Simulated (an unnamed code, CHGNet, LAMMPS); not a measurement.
Volume per atom of rhombohedral A7 Bi: levels of theory against measurement

Reference value: 35.13 Å³/atom (measured, copied from a table, unchecked, extrapolated to 0 K and zero-point effects removed; as tabulated in Lejaeghere et al. (2013), arXiv:1204.2733).

| level (code) | value (Å³/atom) |
|---|---|
| MEAM Bi.meam (LAMMPS) | 35.28 |
| CHGNet-r²SCAN | 38.19 |
| LDA (unnamed code) | ___ |
| PBE (unnamed code) | 36.94 |
| rVV10 (unnamed code) | 37.29 |
| r²SCAN (unnamed code) | 36.81 |
| HSE06 (unnamed code) | ___ |

Question: Fill in the missing entries.

Answer: 
- LDA (unnamed code), value (Å³/atom): 33.49
- HSE06 (unnamed code), value (Å³/atom): 35.95

Errors against the reference: MEAM Bi.meam +0.4 %, CHGNet-r²SCAN +8.7 %, LDA -4.7 %, PBE +5.2 %, rVV10 +6.1 %, r²SCAN +4.8 %, HSE06 +2.3 %.

Leaving aside MEAM Bi.meam (such potentials are often fitted to it): Once the reference is moved by up to 2.0 % (a margin picked here for doubts on the reference and the settings) and values within 0.3 % count as equal, the nearest can be HSE06 (+2.3 %) or LDA (-4.7 %).

Density-functional levels without +SOC have no spin–orbit coupling. LDA: LDA has no dispersion term either, though it tends to give short spacings of layers, chains or molecules. PBE, r²SCAN, HSE06: the cell comes from a level without a dispersion term, which matters for the spacing of layers, chains or molecules. HSE06: exact exchange on metals is sensitive to the k mesh and can open a false gap. Cutoffs and k meshes differ between the levels. The unnamed code's density-functional and Hartree–Fock values are scalar-relativistic unless marked +SOC, with PAW data made under PBE.

Empirical potentials (MEAM Bi.meam) are fitted to chosen data: where that held the value shown, agreement is built in, and what lay outside the fit can be far off. Machine-learned potentials (CHGNet-r²SCAN) are trained on DFT data: a solid inside that data is no test of them.

Differences are worked out from the printed values.
